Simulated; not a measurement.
Results of BLYP (PAW) for rock-salt TiN.

Settings: plane-wave cutoff 520 eV, 22×22×22 k mesh, Fermi–Dirac smearing 0.05 eV, no spin polarisation, scalar-relativistic PAW data made under PBE.

Pressure at four volumes; x = ln(V/9.895 Å³). One pressure is withheld.

```csv
V (Å³/atom),x,P (GPa)
9.302,-0.0618,?
9.500,-0.0407,11.40
9.895,0.0000,0.00
10.489,0.0583,-13.16
```

### Question
Pass a parabola P(x) through the three rows shown, estimate the bulk modulus and its pressure derivative near zero pressure, and predict the withheld pressure.

### Answer
Slopes between the rows: (0.00 − (11.40))/(0.0000 − (-0.0407)) = -280.10 and (-13.16 − (0.00))/(0.0583 − (0.0000)) = -225.73 GPa. Their difference over the span 0.0990 is c = 54.37/0.0990 = 549.2 GPa, so P(x) = 11.40 + (-280.10)(x − (-0.0407)) + 549.2 (x − (-0.0407))(x − (0.0000)). At the middle row B = −dP/dx = −[-280.10 + 549.2 × 0.0407] = 257.7 GPa, and B′ = dB/dP = 2c/B = 4.3. At x = -0.0618 the parabola gives 18.03 GPa; the run gives 18.07 GPa. The Birch–Murnaghan fit to the energies at all volumes has B0 = 256 GPa and B′ = 4.3.

Measured, for comparison: bulk modulus 288 GPa (temperature not stated, not corrected to a static lattice; as tabulated in Krasnenko and Brik (2013), arXiv:1306.3139). Computed (rounded) less measured: bulk modulus -11 %.
